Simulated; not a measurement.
# BH₄ (doublet): one geometry, many settings

Aim: run BH₄ (doublet) at one geometry under a spread of methods and options, and see what each costs and gives.

Program: an electronic-structure code, Gaussian basis. Level of theory: the settings change from run to run. These are calculated values, not measurements.

22 further runs of the same task are left out: 9 that didn't finish, 13 set aside as unsound or not needed.

### 1 What is computed

The geometry is a PBE0/def2-TZVP stationary point (not a proven minimum).

5 atoms, charge 0, spin multiplicity 2.

Atoms are counted from 1 here; the program's logs count them from 0.

Bond lengths: B1–H2 1.220 Å, B1–H3 1.220 Å, B1–H4 1.220 Å, B1–H5 1.220 Å. Angles: H2–B1–H3 96.8°, H2–B1–H4 96.8°, H2–B1–H5 139.9°, H3–B1–H4 139.9°, H3–B1–H5 96.8°, H4–B1–H5 96.8°.

### 2 CASSCF(5,4)/STO-3G

Input file in.yaml:

```yaml
crystal:
  periodic: [false, false, false]
  atoms:
    - {symbol: B, position_ang: [0.000000, 0.000000, 0.000000]}
    - {symbol: H, position_ang: [0.414685, 0.812495, 0.810653]}
    - {symbol: H, position_ang: [-0.424327, -0.807694, 0.810461]}
    - {symbol: H, position_ang: [-0.412812, 0.808646, -0.815443]}
    - {symbol: H, position_ang: [0.422454, -0.813448, -0.805671]}
basis:
  gaussian: {orbitals: STO-3G}
magnetization: {spin_polarized: false, initial_magnetization: 1}
correlation: {active_space: {window: {electrons: 5, orbitals: 4}, states: [{multiplicity: 2, weights: [1, 1, 1]}, {multiplicity: 4, weights: [1]}], root: 1}}
scf: {lower_state_search: full}
```

Run with:

```console
> dft run in.yaml --threads 1 --pin off --events-out ev --progress --plain --max-ram 2393MiB
```

Standard output:

```text
Functional definition: HF
  name "HF"
  cite "Fock, Z. Phys. 61, 126 (1930) doi:10.1007/BF01340294"
  parent pbe
  exchange = exact_x
  correlation = 0
125 factors; integrals over basis functions are off by at most 3.7e-8 eV
mean field evaluation 1: about -721.1480 eV, gradient 1.0e1 eV
mean field evaluation 2: about -721.1659 eV, gradient 9.9e0 eV
mean field evaluation 4: about -721.6292 eV, gradient 2.2e-1 eV
mean field evaluation 8: about -721.6291 eV, gradient 3.1e-5 eV
mean field evaluation 16: about -721.2053 eV, gradient 8.4e0 eV
mean field evaluation 32: about -721.6290 eV, gradient 8.3e-2 eV
mean field -721.62910028 eV, -26.5193802976 hartree, gradient 1.1e-6 eV, S^2 0.750000; 3 other end points of the search recorded, 0 dependent functions left out
reference -721.62910028 eV, -26.5193802976 hartree; 5, 4 occupied and 4, 5 virtual orbitals, 125 factors
state -721.78649022 eV, -26.5251642711 hartree
state -718.30738424 eV, -26.3973094847 hartree
state -717.93376796 eV, -26.3835793397 hartree
state -710.46612517 eV, -26.1091485288 hartree
Total energy: -718.30738424 eV, -26.3973094847 hartree
```

Wall time 0.15 s (1 thread of Intel Xeon Platinum 8259CL at 2.50GHz, shared host).

From the report: 24 determinants; active occupations (of the averaged states) 1.75, 1.49, 1.49, 0.27.

### 3 CCSD(T) on ROHF/def2-SVP

in.yaml, as its differences from that of step 2:

```diff
@@ -9,5 +9,6 @@
 basis:
-  gaussian: {orbitals: STO-3G}
+  gaussian: {orbitals: def2-SVP}
 magnetization: {spin_polarized: false, initial_magnetization: 1}
-correlation: {active_space: {window: {electrons: 5, orbitals: 4}, states: [{multiplicity: 2, weights: [1, 1, 1]}, {multiplicity: 4, weights: [1]}], root: 1}}
-scf: {lower_state_search: full}
+correlation: {method: ccsd_t, electrons: outside_noble_gas}
+scf: {lower_state_search: off}
+output: {forces: true}
```

Same command.

Standard output:

```text
Functional definition: HF
  name "HF"
  cite "Fock, Z. Phys. 61, 126 (1930) doi:10.1007/BF01340294"
  parent pbe
  exchange = exact_x
  correlation = 0
these checks for a lower state are left out or cut short: starts, cluster_reference, orbital_swaps, neighbouring_geometries, increment
348 factors; integrals over basis functions are off by at most 1.2e-3 eV
mean field evaluation 1: about -730.0944 eV, gradient 1.0e1 eV
mean field evaluation 2: about -730.0950 eV, gradient 1.0e1 eV
mean field evaluation 4: about -730.4956 eV, gradient 2.8e-1 eV
mean field evaluation 8: about -730.4961 eV, gradient 1.8e-6 eV
mean field -730.49614511 eV, -26.8452381849 hartree, gradient 1.8e-6 eV, S^2 0.750000; 0 other end points of the search recorded, 0 dependent functions left out
1 core orbitals not correlated: weight in the atoms' cores, before any rotation towards them, 1.000 or more for the frozen orbitals, at most 0.000 for the correlated occupied ones
reference -730.49614511 eV, -26.8452381849 hartree; 4, 3 occupied and 29, 30 virtual orbitals, 348 factors
second order -3.23945569 eV of doubles, -0.07389887 eV of singles
cycle   1  -3.84822740 eV  change   -5.3e-1 eV  update   4.9e-2
cycle   2  -4.01850623 eV  change   -1.7e-1 eV  update   1.7e-2
cycle   3  -4.02757737 eV  change   -9.1e-3 eV  update   4.8e-3
cycle   4  -4.02723036 eV  change    3.5e-4 eV  update   1.7e-3
cycle   5  -4.02691334 eV  change    3.2e-4 eV  update   5.3e-4
cycle   6  -4.02700752 eV  change   -9.4e-5 eV  update   1.5e-4
cycle   7  -4.02699822 eV  change    9.3e-6 eV  update   3.8e-5
cycle   8  -4.02698612 eV  change    1.2e-5 eV  update   8.7e-6
cycle   9  -4.02698725 eV  change   -1.1e-6 eV  update   2.4e-6
cycle  10  -4.02698768 eV  change   -4.2e-7 eV  update   6.4e-7
perturbative correction -0.08762092 eV, -0.0032200094 hartree
the calculation of the forces begins
Total energy: -734.61075371 eV, -26.9964472618 hartree
Atom 0 at     0.000000     0.000000     0.000000 Å, force     0.000003     0.000000     0.000000 eV/Å
Atom 1 at     0.414685     0.812495     0.810653 Å, force     0.119050     0.176422     0.176227 eV/Å
Atom 2 at    -0.424327    -0.807694     0.810461 Å, force    -0.121146    -0.175383     0.175845 eV/Å
Atom 3 at    -0.412812     0.808646    -0.815443 Å, force    -0.118645     0.175656    -0.177272 eV/Å
Atom 4 at     0.422454    -0.813448    -0.805671 Å, force     0.120737    -0.176695    -0.174800 eV/Å
Dipole moment:     0.000000    -0.000000     0.000000 e Å
Checks for a lower state left out: starts, cluster_reference, orbital_swaps, neighbouring_geometries, increment
```

It took 1.4 s on 1 thread of Intel Xeon Platinum 8259CL at 2.50GHz, shared host.

From the report: correlation -4.1146 eV; T1 0.017; largest double amplitude 0.05.

### 4 CCSD on ROHF/cc-pVDZ

in.yaml, as its differences from that of step 3:

```diff
@@ -9,6 +9,5 @@
 basis:
-  gaussian: {orbitals: def2-SVP}
+  gaussian: {orbitals: cc-pVDZ}
 magnetization: {spin_polarized: false, initial_magnetization: 1}
-correlation: {method: ccsd_t, electrons: outside_noble_gas}
-scf: {lower_state_search: off}
+correlation: {method: ccsd, electrons: outside_noble_gas, diis_vectors: 12}
 output: {forces: true}
```

Launched as before.

Standard output:

```text
Functional definition: HF
  name "HF"
  cite "Fock, Z. Phys. 61, 126 (1930) doi:10.1007/BF01340294"
  parent pbe
  exchange = exact_x
  correlation = 0
301 factors; integrals over basis functions are off by at most 8.8e-4 eV
mean field evaluation 1: about -730.6219 eV, gradient 1.0e1 eV
mean field evaluation 2: about -730.6221 eV, gradient 1.0e1 eV
mean field evaluation 4: about -731.0273 eV, gradient 2.8e-1 eV
mean field evaluation 8: about -731.0278 eV, gradient 6.8e-7 eV
mean field evaluation 16: about -727.6893 eV, gradient 1.7e-1 eV
mean field evaluation 32: about -727.6894 eV, gradient 6.8e-3 eV
mean field -731.02778019 eV, -26.8647754137 hartree, gradient 7.5e-7 eV, S^2 0.750000; 2 other end points of the search recorded, 0 dependent functions left out
mean field evaluation 64: about -731.1735 eV, gradient 1.0e-1 eV
determinant -731.02778019 eV, -26.8647754137 hartree, with singles and doubles -735.11892760 eV, -27.0151223076 hartree
determinant -727.68936227 eV, -26.7420908179 hartree, with singles and doubles -732.00561734 eV, -26.9007102660 hartree
1 core orbitals not correlated: weight in the atoms' cores, before any rotation towards them, 1.000 or more for the frozen orbitals, at most 0.000 for the correlated occupied ones
reference -731.02778019 eV, -26.8647754137 hartree; 4, 3 occupied and 29, 30 virtual orbitals, 301 factors
second order -3.24806623 eV of doubles, -0.07552878 eV of singles
cycle   1  -4.05573511 eV  change   -2.1e-1 eV  update   1.4e-2
cycle   2  -4.05886624 eV  change   -3.1e-3 eV  update   3.6e-3
cycle   3  -4.06041634 eV  change   -1.6e-3 eV  update   1.2e-3
cycle   4  -4.06063439 eV  change   -2.2e-4 eV  update   4.1e-4
cycle   5  -4.06065320 eV  change   -1.9e-5 eV  update   1.5e-4
cycle   6  -4.06070548 eV  change   -5.2e-5 eV  update   3.9e-5
cycle   7  -4.06070874 eV  change   -3.3e-6 eV  update   7.2e-6
cycle   8  -4.06070792 eV  change    8.1e-7 eV  update   1.5e-6
cycle   9  -4.06070801 eV  change   -9.0e-8 eV  update   3.1e-7
the calculation of the forces begins
Total energy: -735.08848821 eV, -27.0140036807 hartree
Atom 0 at     0.000000     0.000000     0.000000 Å, force     0.000003    -0.000000     0.000000 eV/Å
Atom 1 at     0.414685     0.812495     0.810653 Å, force     0.145505     0.223746     0.223461 eV/Å
Atom 2 at    -0.424327    -0.807694     0.810461 Å, force    -0.148163    -0.222428     0.223039 eV/Å
Atom 3 at    -0.412812     0.808646    -0.815443 Å, force    -0.144991     0.222761    -0.224784 eV/Å
Atom 4 at     0.422454    -0.813448    -0.805671 Å, force     0.147645    -0.224080    -0.221716 eV/Å
Dipole moment:     0.000000    -0.000000     0.000000 e Å
```

Wall time 1.6 s (1 thread of Intel Xeon Platinum 8259CL at 2.50GHz, shared host).

From the report: correlation -4.0607 eV; T1 0.017; largest double amplitude 0.04.

### 5 MP2 on UHF/6-31++G**

in.yaml, as its differences from that of step 4:

```diff
@@ -9,5 +9,5 @@
 basis:
-  gaussian: {orbitals: cc-pVDZ}
-magnetization: {spin_polarized: false, initial_magnetization: 1}
-correlation: {method: ccsd, electrons: outside_noble_gas, diis_vectors: 12}
+  gaussian: {orbitals: "6-31++G**", point_charges: [{charge: 1.00, position_ang: [4.983, -0.217, 0.192]}]}
+magnetization: {spin_polarized: true, initial_magnetization: 1}
+correlation: {method: mp2, electrons: all}
 output: {forces: true}
```

Same command.

Standard output:

```text
Functional definition: HF
  name "HF"
  cite "Fock, Z. Phys. 61, 126 (1930) doi:10.1007/BF01340294"
  parent pbe
  exchange = exact_x
  correlation = 0
391 factors; integrals over basis functions are off by at most 8.4e-4 eV
mean field evaluation 1: about -730.6089 eV, gradient 9.3e0 eV
mean field evaluation 2: about -730.6105 eV, gradient 9.3e0 eV
mean field evaluation 4: about -731.2277 eV, gradient 8.5e-1 eV
mean field evaluation 8: about -731.2412 eV, gradient 4.7e-3 eV
mean field -731.24120136 eV, -26.8726184968 hartree, gradient 6.9e-6 eV, S^2 0.765579; 0 other end points of the search recorded, 0 dependent functions left out
reference -731.24120136 eV, -26.8726184968 hartree; 5, 4 occupied and 38, 39 virtual orbitals, 391 factors
second order -3.30058386 eV of doubles, -0.00000000 eV of singles
the calculation of the forces begins
Total energy: -734.54178521 eV, -26.9939127163 hartree
Atom 0 at     0.000000     0.000000     0.000000 Å, force    -0.064798    -0.009024     0.003095 eV/Å
Atom 1 at     0.414685     0.812495     0.810653 Å, force    -0.039638    -0.144577    -0.152298 eV/Å
Atom 2 at    -0.424327    -0.807694     0.810461 Å, force     0.082684     0.123965    -0.121942 eV/Å
Atom 3 at    -0.412812     0.808646    -0.815443 Å, force     0.086430    -0.124793     0.128211 eV/Å
Atom 4 at     0.422454    -0.813448    -0.805671 Å, force    -0.039628     0.153469     0.143926 eV/Å
Dipole moment:    -0.100665     0.005221    -0.003950 e Å
```

Wall time 0.75 s (1 thread of Intel Xeon Platinum 8259CL at 2.50GHz, shared host).

From the report: ⟨S²⟩ of the determinant 0.766 (pure doublet: 0.75).

(Continued in part 2 of 2.)
